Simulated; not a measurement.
# BNH (quartet): one geometry, many settings at scale of all distances = 1.126, part 2 of 2

Gaussian basis; the settings change from run to run. Earlier steps stand in the parts before.

## (9) MRCISD+Q(relaxed)(3,5)/def2-SVP

in.yaml

```yaml
crystal:
  periodic: [false, false, false]
  atoms:
    - {symbol: B, position_ang: [0.000000, 0.089801, 0.972611]}
    - {symbol: N, position_ang: [0.000000, -0.132437, -0.662006]}
    - {symbol: H, position_ang: [0.000000, 0.877205, -1.232597]}
basis:
  gaussian: {orbitals: def2-SVP}
magnetization: {spin_polarized: false, initial_magnetization: 3}
correlation: {method: fic_mrcisd_q_relaxed, electrons: valence, active_space: {window: {electrons: 3, orbitals: 5}, states: [{multiplicity: 4, weights: [0.5, 0.5, 1]}], root: 2}}
```

Run with:

```
$ dft run in.yaml --threads 1 --pin off --events-out ev --progress --plain --max-ram 2393MiB
```

Standard output:

```text
Functional definition: HF
  name "HF"
  cite "Fock, Z. Phys. 61, 126 (1930) doi:10.1007/BF01340294"
  parent pbe
  exchange = exact_x
  correlation = 0
607 factors; integrals over basis functions are off by at most 1.9e-7 eV
mean field evaluation 1: about -2159.9452 eV, gradient 1.0e1 eV
mean field evaluation 2: about -2159.9464 eV, gradient 1.0e1 eV
mean field evaluation 4: about -2161.3111 eV, gradient 2.2e0 eV
mean field evaluation 8: about -2161.5300 eV, gradient 2.3e-1 eV
mean field evaluation 16: about -2161.3874 eV, gradient 7.5e-3 eV
mean field evaluation 32: about -2161.4209 eV, gradient 2.4e0 eV
mean field evaluation 64: about -2161.3874 eV, gradient 7.1e-4 eV
mean field -2161.53092845 eV, -79.4347964823 hartree, gradient 7.2e-6 eV, S^2 3.750000; 8 other end points of the search recorded, 0 dependent functions left out
[... 1 line left out ...]
state -2161.32251092 eV, -79.4271372791 hartree
state -2161.17194767 eV, -79.4216041820 hartree
state -2156.17475106 eV, -79.2379605937 hartree
contracted CI cycle   1: correlation 0.00000000 eV, 0.0000000000 hartree, residual 2.09e1 eV
contracted CI cycle   2: correlation -5.08454454 eV, -0.1868535653 hartree, residual 3.57e0 eV
contracted CI cycle   3: correlation -5.29245906 eV, -0.1944942833 hartree, residual 1.45e0 eV
contracted CI cycle   4: correlation -5.32830735 eV, -0.1958116835 hartree, residual 5.23e-1 eV
contracted CI cycle   5: correlation -5.33405148 eV, -0.1960227763 hartree, residual 1.93e-1 eV
contracted CI cycle   6: correlation -5.33488817 eV, -0.1960535243 hartree, residual 8.13e-2 eV
contracted CI cycle   7: correlation -5.33504501 eV, -0.1960592881 hartree, residual 3.39e-2 eV
contracted CI cycle   8: correlation -5.33507189 eV, -0.1960602757 hartree, residual 1.48e-2 eV
contracted CI cycle   9: correlation -5.33507706 eV, -0.1960604656 hartree, residual 6.79e-3 eV
contracted CI cycle  10: correlation -5.33507802 eV, -0.1960605011 hartree, residual 2.66e-3 eV
contracted CI cycle  11: correlation -5.33507816 eV, -0.1960605061 hartree, residual 1.11e-3 eV
contracted CI cycle  12: correlation -5.33507818 eV, -0.1960605070 hartree, residual 4.30e-4 eV
state -2161.32251092 eV, -79.4271372791 hartree; corrected -2167.12196707 eV, -79.6402633619 hartree
contracted CI cycle   1: correlation 0.00000000 eV, 0.0000000000 hartree, residual 2.09e1 eV
contracted CI cycle   2: correlation -5.06776989 eV, -0.1862371084 hartree, residual 3.39e0 eV
contracted CI cycle   3: correlation -5.26420517 eV, -0.1934559719 hartree, residual 1.15e0 eV
contracted CI cycle   4: correlation -5.28907984 eV, -0.1943700990 hartree, residual 4.04e-1 eV
contracted CI cycle   5: correlation -5.29298494 eV, -0.1945136087 hartree, residual 1.68e-1 eV
contracted CI cycle   6: correlation -5.29372939 eV, -0.1945409668 hartree, residual 7.89e-2 eV
contracted CI cycle   7: correlation -5.29387119 eV, -0.1945461778 hartree, residual 3.25e-2 eV
contracted CI cycle   8: correlation -5.29389571 eV, -0.1945470789 hartree, residual 1.27e-2 eV
contracted CI cycle   9: correlation -5.29389992 eV, -0.1945472337 hartree, residual 5.86e-3 eV
contracted CI cycle  10: correlation -5.29390073 eV, -0.1945472636 hartree, residual 2.49e-3 eV
contracted CI cycle  11: correlation -5.29390086 eV, -0.1945472684 hartree, residual 9.67e-4 eV
state -2161.17194767 eV, -79.4216041820 hartree; corrected -2166.92703305 eV, -79.6330996686 hartree
contracted CI cycle   1: correlation 0.00000000 eV, 0.0000000000 hartree, residual 2.13e1 eV
contracted CI cycle   2: correlation -5.54259710 eV, -0.2036866867 hartree, residual 3.99e0 eV
contracted CI cycle   3: correlation -5.84573166 eV, -0.2148266762 hartree, residual 2.42e0 eV
contracted CI cycle   4: correlation -5.94051897 eV, -0.2183100457 hartree, residual 1.33e0 eV
contracted CI cycle   5: correlation -5.60068048 eV, -0.2058212113 hartree, residual 5.63e0 eV
contracted CI cycle   6: correlation -5.87166930 eV, -0.2157798669 hartree, residual 1.45e0 eV
[... 200 lines left out ...]
contracted CI cycle 146: correlation -5.90523258 eV, -0.2170132945 hartree, residual 6.74e-2 eV
contracted CI cycle 147: correlation -5.90531531 eV, -0.2170163350 hartree, residual 1.93e-2 eV
contracted CI cycle 148: correlation -5.90532833 eV, -0.2170168134 hartree, residual 1.66e-2 eV
contracted CI cycle 149: correlation -5.90533493 eV, -0.2170170559 hartree, residual 1.13e-2 eV
contracted CI cycle 150: correlation -5.90534361 eV, -0.2170173749 hartree, residual 1.48e-2 eV
contracted CI cycle 151: correlation -5.90537901 eV, -0.2170186759 hartree, residual 5.56e-2 eV
contracted CI cycle 152: correlation -5.90532272 eV, -0.2170166073 hartree, residual 2.29e-2 eV
contracted CI cycle 153: correlation -5.90533756 eV, -0.2170171527 hartree, residual 1.69e-2 eV
contracted CI cycle 154: correlation -5.90534430 eV, -0.2170174001 hartree, residual 8.83e-3 eV
contracted CI cycle 155: correlation -5.90534693 eV, -0.2170174968 hartree, residual 4.90e-3 eV
contracted CI cycle 156: correlation -5.90534780 eV, -0.2170175289 hartree, residual 5.10e-3 eV
contracted CI cycle 157: correlation -5.90534904 eV, -0.2170175746 hartree, residual 6.23e-3 eV
contracted CI cycle 158: correlation -5.90534628 eV, -0.2170174731 hartree, residual 7.26e-3 eV
contracted CI cycle 159: correlation -5.90534707 eV, -0.2170175019 hartree, residual 1.91e-3 eV
contracted CI cycle 160: correlation -5.90534717 eV, -0.2170175056 hartree, residual 8.99e-4 eV
contracted CI cycle 161: correlation -5.90534721 eV, -0.2170175071 hartree, residual 1.39e-3 eV
contracted CI cycle 162: correlation -5.90534732 eV, -0.2170175113 hartree, residual 1.91e-3 eV
contracted CI cycle 163: correlation -5.90534704 eV, -0.2170175010 hartree, residual 2.50e-3 eV
contracted CI cycle 164: correlation -5.90534716 eV, -0.2170175055 hartree, residual 1.21e-3 eV
contracted CI cycle 165: correlation -5.90534721 eV, -0.2170175070 hartree, residual 8.38e-4 eV
contracted CI cycle 166: correlation -5.90534724 eV, -0.2170175082 hartree, residual 8.77e-4 eV
contracted CI cycle 167: correlation -5.90534726 eV, -0.2170175092 hartree, residual 6.06e-4 eV
contracted CI cycle 168: correlation -5.90534729 eV, -0.2170175100 hartree, residual 7.73e-4 eV
contracted CI cycle 169: correlation -5.90534721 eV, -0.2170175071 hartree, residual 2.68e-3 eV
contracted CI cycle 170: correlation -5.90534725 eV, -0.2170175088 hartree, residual 4.80e-4 eV
contracted CI cycle 171: correlation -5.90534726 eV, -0.2170175091 hartree, residual 2.40e-4 eV
contracted CI cycle 172: correlation -5.90534726 eV, -0.2170175091 hartree, residual 1.36e-4 eV
contracted CI cycle 173: correlation -5.90534726 eV, -0.2170175091 hartree, residual 9.35e-5 eV
contracted CI cycle 174: correlation -5.90534727 eV, -0.2170175093 hartree, residual 1.30e-3 eV
contracted CI cycle 175: correlation -5.90534726 eV, -0.2170175091 hartree, residual 1.28e-4 eV
contracted CI cycle 176: correlation -5.90534726 eV, -0.2170175091 hartree, residual 6.43e-5 eV
contracted CI cycle 177: correlation -5.90534726 eV, -0.2170175091 hartree, residual 7.44e-5 eV
contracted CI cycle 178: correlation -5.90534726 eV, -0.2170175091 hartree, residual 6.13e-5 eV
contracted CI cycle 179: correlation -5.90534726 eV, -0.2170175091 hartree, residual 1.06e-4 eV
contracted CI cycle 180: correlation -5.90534726 eV, -0.2170175090 hartree, residual 8.28e-4 eV
contracted CI cycle 181: correlation -5.90534726 eV, -0.2170175091 hartree, residual 6.58e-5 eV
contracted CI cycle 182: correlation -5.90534726 eV, -0.2170175091 hartree, residual 5.27e-5 eV
contracted CI cycle 183: correlation -5.90534726 eV, -0.2170175091 hartree, residual 2.42e-5 eV
contracted CI cycle 184: correlation -5.90534726 eV, -0.2170175091 hartree, residual 1.69e-5 eV
contracted CI cycle 185: correlation -5.90534726 eV, -0.2170175091 hartree, residual 4.35e-5 eV
contracted CI cycle 186: correlation -5.90534726 eV, -0.2170175091 hartree, residual 4.39e-5 eV
contracted CI cycle 187: correlation -5.90534726 eV, -0.2170175091 hartree, residual 1.81e-5 eV
contracted CI cycle 188: correlation -5.90534726 eV, -0.2170175091 hartree, residual 9.15e-6 eV
contracted CI cycle 189: correlation -5.90534726 eV, -0.2170175091 hartree, residual 4.87e-6 eV
state -2156.05878205 eV, -79.2336988112 hartree; corrected -2163.74648574 eV, -79.5162167107 hartree
state -2161.43909478 eV, -79.4314216572 hartree; corrected -2167.14029808 eV, -79.6409370138 hartree
state -2161.25719700 eV, -79.4247370370 hartree; corrected -2166.95665103 eV, -79.6341881092 hartree
state -2156.05878205 eV, -79.2336988112 hartree; corrected -2163.74648574 eV, -79.5162167107 hartree
WARN: the results are in doubt because another end's mean lies 0.008 eV lower, and its corrected mean 0.390 eV higher
Total energy: -2163.74648574 eV, -79.5162167107 hartree
In doubt: another end's mean lies 0.008 eV lower, and its corrected mean 0.390 eV higher
```

Run time: 6.5 s. Hardware: 1 thread of Arm Neoverse V1, shared host.

Mind the lines of doubt at the end of the log.

## (10) CISD/6-31++G**

in.yaml

```yaml
crystal:
  periodic: [false, false, false]
  atoms:
    - {symbol: B, position_ang: [0.000000, 0.089801, 0.972611]}
    - {symbol: N, position_ang: [0.000000, -0.132437, -0.662006]}
    - {symbol: H, position_ang: [0.000000, 0.877205, -1.232597]}
basis:
  gaussian: {orbitals: "6-31++G**"}
magnetization: {spin_polarized: false, initial_magnetization: 3}
correlation: {active_space: {ras: {orbitals: [3, 3, 36], electrons: 9, max_holes: 2, max_particles: 2}, fixed_orbitals: true}}
```

Same command.

Standard output:

```text
Functional definition: HF
  name "HF"
  cite "Fock, Z. Phys. 61, 126 (1930) doi:10.1007/BF01340294"
  parent pbe
  exchange = exact_x
  correlation = 0
397 factors; integrals over basis functions are off by at most 9.1e-4 eV
mean field evaluation 1: about -2161.4685 eV, gradient 1.1e1 eV
mean field evaluation 2: about -2161.4700 eV, gradient 1.1e1 eV
mean field evaluation 4: about -2163.1248 eV, gradient 3.7e0 eV
mean field evaluation 8: about -2163.4111 eV, gradient 1.8e-1 eV
mean field evaluation 16: about -2163.2112 eV, gradient 2.2e0 eV
mean field evaluation 32: about -2163.2878 eV, gradient 3.8e-1 eV
mean field evaluation 64: about -2162.2191 eV, gradient 5.3e0 eV
mean field -2163.41010626 eV, -79.5038549929 hartree, gradient 2.4e-6 eV, S^2 3.750000; 9 other end points of the search recorded, 0 dependent functions left out
reference -2163.41010626 eV, -79.5038549929 hartree; 8, 5 occupied and 36, 39 virtual orbitals, 397 factors
state -2168.72855804 eV, -79.6993044909 hartree
Total energy: -2168.72855804 eV, -79.6993044909 hartree
```

It took 4.2 s on 1 thread of Arm Neoverse V1, shared host.

From the report: 82,154 determinants.

## (11) The runs in one table

Where basis and cores are those of an earlier UCCSDT(Q)/cc-pVDZ run (-2169.2929 eV), and the state is the same kind, the miss against it is given. † marks a result that the program doubts.

```
                                                           level         correlated  functions  energy (eV)  from UCCSDT(Q) (meV)    time
                                         NEVPT4(SD)(5,6)/cc-pVDZ  outside noble gas         33   -2169.1338                 159.2  0.66 s
                                             CASSCF(5,4)/cc-pVDZ                            33   -2163.5087                5784.2  0.12 s
                                             MP2 on ROHF/cc-pVDZ  outside noble gas         33   -2168.3381                 954.8  0.63 s
                                             CASSCF(5,4)/cc-pVDZ                            33   -2163.5087                5784.2  0.57 s
                                             NEVPT2(9,6)/cc-pVDZ            valence         33   -2167.6909                        0.51 s
                                              CASCI(7,5)/cc-pVDZ                            33   -2163.5134                5779.5  0.39 s
                                          CCSD(T) on UHF/cc-pVDZ  outside noble gas         33   -2169.2426                  50.3   3.4 s
MRCISD+Q(relaxed)(3,5)/def2-SVP (excited root 2 of an average) †            valence         33   -2163.7465                         6.5 s
                                                  CISD/6-31++G**  outside noble gas         44   -2168.7286                         4.2 s
```

## (12) Results

What follows sums up all 2 parts.

| quantity | value |
| --- | --- |
| runs | 9 |
| quickest | CASSCF(5,4)/cc-pVDZ, 0.12 s |
| slowest | MRCISD+Q(relaxed)(3,5)/def2-SVP (excited root 2 of an average) †, 6.5 s |

Total energies in different bases, with other cores or another treatment of relativity can't be set against each other. MRCISD+Q(relaxed)(3,5)/def2-SVP (excited root 2 of an average) † took 54 times as long as CASSCF(5,4)/cc-pVDZ; the jobs differ in more than the method. Among the correlated runs with a miss given, it spans +50 to +955 meV. Hartree-Fock, CASSCF and CASCI lack dynamic correlation by design.
